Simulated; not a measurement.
# BCl2 (doublet): one geometry, many settings at distance B1–Cl2 = 3.817 Å

Aim: run BCl2 (doublet) at one geometry under a spread of methods and options, and see what each costs and gives.

The runs use an electronic-structure code, Gaussian basis; the settings change from run to run.

36 further runs of the same task are left out: 12 for a known fault of the program, 1 for a mislabelled method, 18 that didn't finish, 5 set aside as unsound or not needed.

**1. The system**

The geometry derives from a PBE0/def2-TZVP stationary point (not a proven minimum). One bond is set to the value named and the two fragments are kept rigid.

3 atoms, charge 0, spin multiplicity 2.

Atoms are counted from 1 here; the program's logs count them from 0.

Bond lengths: B1–Cl3 1.720 Å.

As a file:

```xyz
3

B     0.0000   -1.1011    0.8086
Cl    0.0000    0.6485   -2.5838
Cl    0.0000   -0.3127    2.3372
```

**2. MP2 on UHF/cc-pVDZ**

in.yaml

```yaml
crystal:
  periodic: [false, false, false]
  atoms:
    - {symbol: B, position_ang: [0.000000, -1.101130, 0.808585]}
    - {symbol: Cl, position_ang: [0.000000, 0.648503, -2.583800]}
    - {symbol: Cl, position_ang: [0.000000, -0.312726, 2.337231]}
basis:
  gaussian: {orbitals: cc-pVDZ}
magnetization: {spin_polarized: true, initial_magnetization: 1}
hamiltonian: {pseudopotentials: {relativity: none}}
correlation: {method: mp2, electrons: all}
```

On the command line:

```console
$ dft run in.yaml --threads 1 --pin off --events-out ev --progress --plain --max-ram 2393MiB
```

Log:

```text
Functional definition: HF
  name "HF"
  cite "Fock, Z. Phys. 61, 126 (1930) doi:10.1007/BF01340294"
  parent pbe
  exchange = exact_x
  correlation = 0
524 factors; integrals over basis functions are off by at most 6.3e-4 eV
mean field evaluation 1: about -25670.6266 eV, gradient 1.8e1 eV
mean field evaluation 2: about -25670.6491 eV, gradient 1.8e1 eV
mean field evaluation 4: about -25675.4328 eV, gradient 7.8e0 eV
mean field evaluation 8: about -25676.8940 eV, gradient 4.6e-1 eV
mean field evaluation 16: about -25676.8347 eV, gradient 1.4e0 eV
mean field evaluation 32: about -25676.8688 eV, gradient 3.6e-1 eV
mean field evaluation 64: about -25676.8716 eV, gradient 9.5e-2 eV
mean field evaluation 96: about -25676.9312 eV, gradient 8.0e-2 eV
mean field evaluation 128: about -25676.9243 eV, gradient 1.1e-1 eV
mean field evaluation 160: about -25676.2447 eV, gradient 8.5e0 eV
mean field evaluation 192: about -25673.7725 eV, gradient 8.7e-1 eV
mean field evaluation 224: about -25676.7920 eV, gradient 1.5e0 eV
mean field evaluation 256: about -25676.9219 eV, gradient 6.4e-2 eV
mean field evaluation 288: about -25676.8876 eV, gradient 2.1e-1 eV
mean field evaluation 320: about -25675.4309 eV, gradient 7.9e0 eV
mean field evaluation 352: about -25676.9155 eV, gradient 1.4e-1 eV
mean field evaluation 384: about -25676.9227 eV, gradient 3.4e-1 eV
mean field -25676.93292324 eV, -943.6098804787 hartree, gradient 3.3e-6 eV, S^2 0.918534; 20 other end points of the search recorded, 0 dependent functions left out
reference -25676.93292324 eV, -943.6098804787 hartree; 20, 19 occupied and 30, 31 virtual orbitals, 524 factors
second order -8.56983245 eV of doubles, -0.00000000 eV of singles
Total energy: -25685.50275569 eV, -943.9248160124 hartree
```

Run time: 8 s. Hardware: 1 thread of Arm Neoverse V1, shared host.

From the report: ⟨S²⟩ of the determinant 0.919 (pure doublet: 0.75).

**3. CCSD on ROHF/6-31G***

in.yaml

```yaml
crystal:
  periodic: [false, false, false]
  atoms:
    - {symbol: B, position_ang: [0.000000, -1.101130, 0.808585]}
    - {symbol: Cl, position_ang: [0.000000, 0.648503, -2.583800]}
    - {symbol: Cl, position_ang: [0.000000, -0.312726, 2.337231]}
basis:
  gaussian: {orbitals: "6-31G*"}
magnetization: {spin_polarized: false, initial_magnetization: 1}
correlation: {method: ccsd, electrons: valence}
scf: {omitted_lower_state_checks: [cluster_reference]}
```

Same command.

Log, shortened:

```text
Functional definition: HF
  name "HF"
  cite "Fock, Z. Phys. 61, 126 (1930) doi:10.1007/BF01340294"
  parent pbe
[...]
470 factors; integrals over basis functions are off by at most 8.6e-4 eV
[...]
mean field -25675.37080397 eV, -943.5524736547 hartree, gradient 5.3e-6 eV, S^2 0.750000; 11 other end points of the search recorded, 0 dependent functions left out
11 core orbitals not correlated: weight in the atoms' cores, before any rotation towards them, 1.000 or more for the frozen orbitals, at most 0.000 for the correlated occupied ones
reference -25675.37080397 eV, -943.5524736547 hartree; 9, 8 occupied and 33, 34 virtual orbitals, 470 factors
second order -8.08693693 eV of doubles, -0.07167447 eV of singles
cycle   1  -8.97321771 eV  change   -8.1e-1 eV  update   8.5e-2
[...]
cycle  19  -9.36230198 eV  change   -2.0e-5 eV  update   1.8e-5
Total energy: -25684.73310596 eV, -943.8965319065 hartree
Checks for a lower state left out: cluster_reference
```

It took 3.3 s on 1 thread of Arm Neoverse V1, shared host.

From the report: correlation -9.3623 eV; T1 0.016; largest double amplitude 0.12.

**4. NEVPT2(1,10)/cc-pVDZ**

in.yaml

```yaml
crystal:
  periodic: [false, false, false]
  atoms:
    - {symbol: B, position_ang: [0.000000, -1.101130, 0.808585]}
    - {symbol: Cl, position_ang: [0.000000, 0.648503, -2.583800]}
    - {symbol: Cl, position_ang: [0.000000, -0.312726, 2.337231]}
basis:
  gaussian: {orbitals: cc-pVDZ}
magnetization: {spin_polarized: false, initial_magnetization: 1}
correlation: {method: sc_nevpt2, electrons: outside_noble_gas, active_space: {window: {electrons: 1, orbitals: 10}, states: [{multiplicity: 2, weights: [1, 1, 0.5]}], root: 2}}
scf: {lower_state_search: full}
```

Launched as before.

Log, shortened:

```text
Functional definition: HF
  name "HF"
  cite "Fock, Z. Phys. 61, 126 (1930) doi:10.1007/BF01340294"
  parent pbe
[...]
921 factors; integrals over basis functions are off by at most 1.3e-7 eV
[...]
mean field -25676.80078581 eV, -943.6050245180 hartree, gradient 3.8e-6 eV, S^2 0.750000; 23 other end points of the search recorded, 0 dependent functions left out
reference -25676.80078581 eV, -943.6050245180 hartree; 20, 19 occupied and 30, 31 virtual orbitals, 921 factors
state -25674.52234853 eV, -943.5212934923 hartree
state -25670.48146857 eV, -943.3727938927 hartree
state -25670.34986992 eV, -943.3679577314 hartree
state -25674.52234853 eV, -943.5212934923 hartree; corrected -25683.63338832 eV, -943.8561180288 hartree
state -25670.48146857 eV, -943.3727938927 hartree; corrected -25680.29599242 eV, -943.7334709916 hartree
state -25670.34986992 eV, -943.3679577314 hartree; corrected -25680.20698546 eV, -943.7302000463 hartree
WARN: 7 active orbitals are nearly empty or full. The corrections depend on them more than the energy does, and are more stable in an active space without them
Total energy: -25680.20698546 eV, -943.7302000463 hartree
```

It took 12 s on 1 thread of Arm Neoverse V1, shared host.

From the report: 8 determinants; active occupations (of the averaged states) 0.40, 0.40, 0.20, 0.00, 0.00, 0.00, 0.00, 0.00, 0.00, 0.00. The report marks this result as in doubt.

**5. CCSD/cc-pVDZ**

in.yaml

```yaml
crystal:
  periodic: [false, false, false]
  atoms:
    - {symbol: B, position_ang: [0.000000, -1.101130, 0.808585]}
    - {symbol: Cl, position_ang: [0.000000, 0.648503, -2.583800]}
    - {symbol: Cl, position_ang: [0.000000, -0.312726, 2.337231]}
basis:
  gaussian: {orbitals: cc-pVDZ}
magnetization: {spin_polarized: false, initial_magnetization: 1}
hamiltonian: {xc: {name: PBE0}}
correlation: {method: ccsd, electrons: outside_noble_gas}
output: {forces: true}
```

Launched as before.

Log, shortened:

```text
Functional definition: PBE0
  name "PBE0"
  cite "Adamo & Barone, J. Chem. Phys. 110, 6158 (1999) doi:10.1063/1.478522"
  cite "Perdew, Burke & Ernzerhof, Phys. Rev. Lett. 77, 3865 (1996) doi:10.1103/PhysRevLett.77.3865"
  parent pbe
[...]
524 factors; integrals over basis functions are off by at most 6.3e-4 eV
[...]
mean field -25709.09486106 eV, -944.7918098935 hartree, gradient 3.1e-6 eV, S^2 0.750000; 4 other end points of the search recorded, 0 dependent functions left out
[...]
11 core orbitals not correlated: weight in the atoms' cores, before any rotation towards them, 1.000 or more for the frozen orbitals, at most 0.000 for the correlated occupied ones
reference -25676.26191777 eV, -943.5852214828 hartree; 9, 8 occupied and 30, 31 virtual orbitals, 524 factors
second order -8.79557536 eV of doubles, -0.36309660 eV of singles
cycle   1  -9.66933158 eV  change   -5.1e-1 eV  update   9.2e-2
[...]
cycle  10  -10.10909855 eV  change   -1.3e-8 eV  update   2.9e-8
[...]
Total energy: -25686.37101633 eV, -943.9567240024 hartree
Atom 0 at     0.000000    -1.101130     0.808585 Å, force     0.000000    -0.176500    -0.443071 eV/Å
Atom 1 at     0.000000     0.648503    -2.583800 Å, force    -0.000000    -0.021823     0.029004 eV/Å
Atom 2 at     0.000000    -0.312726     2.337231 Å, force    -0.000000     0.198323     0.414068 eV/Å
Dipole moment:    -0.000000     0.120963     0.257663 e Å
```

It took 26 s on 1 thread of Arm Neoverse V1, shared host.

From the report: correlation -10.1091 eV; T1 0.042; largest double amplitude 0.11. The orbitals are Kohn-Sham ones, so correlation energy and T1 don't compare with those on Hartree-Fock orbitals.

**6. BCCD(T) on ROHF/cc-pVDZ**

Changes to in.yaml since step 5:

```diff
@@ -9,4 +9,3 @@
 magnetization: {spin_polarized: false, initial_magnetization: 1}
-hamiltonian: {xc: {name: PBE0}}
-correlation: {method: ccsd, electrons: outside_noble_gas}
-output: {forces: true}
+correlation: {method: bccd_t, electrons: outside_noble_gas}
+scf: {lower_state_search: off}
```

Launched as before.

Log, shortened:

```text
Functional definition: HF
  name "HF"
  cite "Fock, Z. Phys. 61, 126 (1930) doi:10.1007/BF01340294"
  parent pbe
[...]
524 factors; integrals over basis functions are off by at most 6.3e-4 eV
[...]
mean field -25676.80072952 eV, -943.6050224494 hartree, gradient 5.8e-6 eV, S^2 0.750000; 0 other end points of the search recorded, 0 dependent functions left out
11 core orbitals not correlated: weight in the atoms' cores, before any rotation towards them, 1.000 or more for the frozen orbitals, at most 0.000 for the correlated occupied ones
reference -25676.80072952 eV, -943.6050224494 hartree; 9, 8 occupied and 30, 31 virtual orbitals, 524 factors
second order -8.40023924 eV of doubles, -0.07508427 eV of singles
cycle   1  -9.30917058 eV  change   -8.3e-1 eV  update   8.4e-2
[...]
cycle  23  -9.66111902 eV  change    1.5e-5 eV  update   3.0e-6
perturbative correction -0.24261250 eV, -0.0089158451 hartree
Total energy: -25686.70446104 eV, -943.9689778698 hartree
Checks for a lower state left out: stability, starts, cluster_reference, orbital_swaps, neighbouring_geometries, increment
```

Wall time 3.4 s (1 thread of Arm Neoverse V1, shared host).

From the report: correlation -9.9037 eV; largest double amplitude 0.11.

**7. MP2 on ROHF/cc-pVDZ**

Changes to in.yaml since step 6:

```diff
@@ -7,5 +7,5 @@
 basis:
-  gaussian: {orbitals: cc-pVDZ}
+  gaussian: {orbitals: cc-pVDZ, point_charges: [{charge: -0.50, position_ang: [3.672, 0.911, -0.373]}]}
 magnetization: {spin_polarized: false, initial_magnetization: 1}
-correlation: {method: bccd_t, electrons: outside_noble_gas}
-scf: {lower_state_search: off}
+correlation: {method: mp2, electrons: valence}
+output: {forces: true}
```

The command is unchanged.

Log, shortened:

```text
Functional definition: HF
  name "HF"
  cite "Fock, Z. Phys. 61, 126 (1930) doi:10.1007/BF01340294"
  parent pbe
[...]
524 factors; integrals over basis functions are off by at most 5.6e-4 eV
[...]
mean field -25676.83145448 eV, -943.6061515706 hartree, gradient 3.6e-6 eV, S^2 0.750000; 10 other end points of the search recorded, 0 dependent functions left out
[...]
11 core orbitals not correlated: weight in the atoms' cores, before any rotation towards them, 1.000 or more for the frozen orbitals, at most 0.000 for the correlated occupied ones
reference -25676.83145448 eV, -943.6061515706 hartree; 9, 8 occupied and 30, 31 virtual orbitals, 524 factors
second order -8.38916344 eV of doubles, -0.07504644 eV of singles
[...]
Total energy: -25685.29566435 eV, -943.9172055463 hartree
Atom 0 at     0.000000    -1.101130     0.808585 Å, force    -0.007670    -0.184529    -0.339359 eV/Å
Atom 1 at     0.000000     0.648503    -2.583800 Å, force     0.006264     0.001416     0.005221 eV/Å
Atom 2 at     0.000000    -0.312726     2.337231 Å, force     0.037885     0.191984     0.312415 eV/Å
Dipole moment:     0.072975     0.166968     0.273512 e Å
```

Run time: 9.5 s. Hardware: 1 thread of Arm Neoverse V1, shared host.

**8. HF/def2-SVP**

in.yaml

```yaml
crystal:
  periodic: [false, false, false]
  atoms:
    - {symbol: B, position_ang: [0.000000, -1.101130, 0.808585]}
    - {symbol: Cl, position_ang: [0.000000, 0.648503, -2.583800]}
    - {symbol: Cl, position_ang: [0.000000, -0.312726, 2.337231]}
basis:
  gaussian: {orbitals: def2-SVP}
magnetization: {spin_polarized: true, initial_magnetization: 1}
hamiltonian: {xc: hf}
accuracy: high
output: {forces: true, orbitals: {seedname: orbitals}}
```

Same command.

Log, shortened:

```text
Functional definition: HF
  name "HF"
  cite "Fock, Z. Phys. 61, 126 (1930) doi:10.1007/BF01340294"
  parent pbe
[...]
869 factors; integrals over basis functions are off by at most 3.2e-9 eV
[...]
mean field -25668.04549910 eV, -943.2832736659 hartree, gradient 5.6e-8 eV, S^2 0.935215; 7 other end points of the search recorded, 0 dependent functions left out
[...]
reference -25668.04549910 eV, -943.2832736659 hartree; 20, 19 occupied and 30, 31 virtual orbitals, 869 factors
Total energy: -25668.04549910 eV, -943.2832736659 hartree
Atom 0 at     0.000000    -1.101130     0.808585 Å, force     0.000000     0.066194     0.019032 eV/Å
Atom 1 at     0.000000     0.648503    -2.583800 Å, force     0.000000    -0.025389     0.040323 eV/Å
Atom 2 at     0.000000    -0.312726     2.337231 Å, force    -0.000000    -0.040804    -0.059356 eV/Å
Dipole moment:    -0.000000     0.112620     0.254956 e Å
```

Run time: 7 s. Hardware: 1 thread of Arm Neoverse V1, shared host.

From the report: ⟨S²⟩ of the determinant 0.935 (pure doublet: 0.75).

**9. CCSD on UHF/cc-pVDZ**

Changes to in.yaml since step 8:

```diff
@@ -7,6 +7,5 @@
 basis:
-  gaussian: {orbitals: def2-SVP}
+  gaussian: {orbitals: cc-pVDZ}
 magnetization: {spin_polarized: true, initial_magnetization: 1}
-hamiltonian: {xc: hf}
-accuracy: high
-output: {forces: true, orbitals: {seedname: orbitals}}
+correlation: {method: ccsd, electrons: valence}
+scf: {lower_state_search: light}
```

Same command.

Log, shortened:

```text
Functional definition: HF
  name "HF"
  cite "Fock, Z. Phys. 61, 126 (1930) doi:10.1007/BF01340294"
  parent pbe
[...]
524 factors; integrals over basis functions are off by at most 6.3e-4 eV
[...]
mean field -25676.93292324 eV, -943.6098804787 hartree, gradient 3.3e-6 eV, S^2 0.918534; 39 other end points of the search recorded, 0 dependent functions left out
determinant -25676.93292324 eV, -943.6098804787 hartree, with singles and doubles -25686.46248481 eV, -943.9600854072 hartree
determinant -25676.91304955 eV, -943.6091501341 hartree, with singles and doubles -25686.46418072 eV, -943.9601477306 hartree
determinant -25676.87256973 eV, -943.6076625284 hartree, with singles and doubles -25686.41333156 eV, -943.9582790586 hartree
determinant -25676.87033002 eV, -943.6075802203 hartree, with singles and doubles -25686.41348466 eV, -943.9582846850 hartree
[...]
determinant -25676.87256973 eV, -943.6076625284 hartree, with singles and doubles -25686.42432109 eV, -943.9586829164 hartree
determinant -25676.87033002 eV, -943.6075802203 hartree, with singles and doubles -25686.42435307 eV, -943.9586840917 hartree
determinant -25676.86695968 eV, -943.6074563629 hartree, with singles and doubles -25686.41907020 eV, -943.9584899496 hartree
determinant -25676.85547931 eV, -943.6070344667 hartree, with singles and doubles -25686.42826993 eV, -943.9588280335 hartree
11 core orbitals not correlated: weight in the atoms' cores, before any rotation towards them, 1.000 or more for the frozen orbitals, at most 0.000 for the correlated occupied ones
reference -25676.91304955 eV, -943.6091501341 hartree; 9, 8 occupied and 30, 31 virtual orbitals, 524 factors
second order -8.24441646 eV of doubles, -0.00000000 eV of singles
cycle   1  -9.56109910 eV  change    1.0e-6 eV  update   3.4e-6
Total energy: -25686.47414865 eV, -943.9605140454 hartree
```

Wall time 47 s (1 thread of Arm Neoverse V1, shared host).

From the report: ⟨S²⟩ of the determinant 0.873 (pure doublet: 0.75); correlation -9.5611 eV; T1 0.040; largest double amplitude 0.11.

**10. The runs in one table**

Where basis and cores are those of an earlier UCCSDT(Q)/cc-pVDZ run (-25686.7461 eV), and the state is the same kind, the miss against it is given. † marks a result that the program doubts.

| level | correlated | functions | energy (eV) | from UCCSDT(Q) (meV) | time |
| --- | --- | --- | --- | --- | --- |
| MP2 on UHF/cc-pVDZ | all | 50 | -25685.5028 |  | 8 s |
| CCSD on ROHF/6-31G* | valence | 53 | -25684.7331 |  | 3.3 s |
| NEVPT2(1,10)/cc-pVDZ (excited root 2 of an average) † | outside noble gas | 50 | -25680.2070 |  | 12 s |
| CCSD/cc-pVDZ (on PBE0 orbitals) | outside noble gas | 50 | -25686.3710 | 375.1 | 26 s |
| BCCD(T) on ROHF/cc-pVDZ | outside noble gas | 50 | -25686.7045 | 41.7 | 3.4 s |
| MP2 on ROHF/cc-pVDZ (beside a point charge) | valence | 50 | -25685.2957 |  | 9.5 s |
| HF/def2-SVP |  | 50 | -25668.0455 |  | 7 s |
| CCSD on UHF/cc-pVDZ | valence | 50 | -25686.4741 | 272.0 | 47 s |

**11. Results**

```
quantity                       value
    runs                           8
quickest  CCSD on ROHF/6-31G*, 3.3 s
 slowest   CCSD on UHF/cc-pVDZ, 47 s
```

What this shows: Total energies in different bases, with other cores or another treatment of relativity can't be set against each other. CCSD on UHF/cc-pVDZ took 14 times as long as CCSD on ROHF/6-31G*; the jobs differ in more than the method. Among the correlated runs with a miss given, it spans +42 to +375 meV. Cores frozen from Kohn-Sham orbitals shift the total energy.
